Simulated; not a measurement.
**Question.** Ag (fcc (Cu type), Fm-3m) is relaxed with r²SCAN (plane waves, PAW). What lattice parameters of the conventional cell result?

**Answer.** a = 4.104 Å.

Measured, for comparison: a (Å) 4.062 [static lattice; 0 K; as given in Daniel Mejia-Rodriguez, S. B. Trickey, Physical review. B. (2018), arXiv:1807.09216] against 4.104. The calculation is for a static lattice.

The r²SCAN relaxation kept the symmetry of its start. The run is not spin-polarised.

Potentials: the later of the program's two PAW sets.
